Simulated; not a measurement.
In plane-wave PAW PBE, Ir in the fcc (Cu type) structure (Fm-3m) relaxes to a = 3.871 Å. Ir has 12 nearest neighbours from 2.74 Å (cuboctahedral).

Electronic character: metallic (no gap).

Measured, for comparison: a (Å) 3.831 [static lattice; 0 K; as given in Daniel Mejia-Rodriguez, S. B. Trickey, Physical review. B. (2018), arXiv:1807.09216] against 3.871. The calculation is for a static lattice.

The PBE relaxation kept the symmetry of its start. The run is not spin-polarised. Scalar-relativistic: spin–orbit coupling is off unless named, which matters more the heavier the elements.

Potentials: the later of the program's two PAW sets.
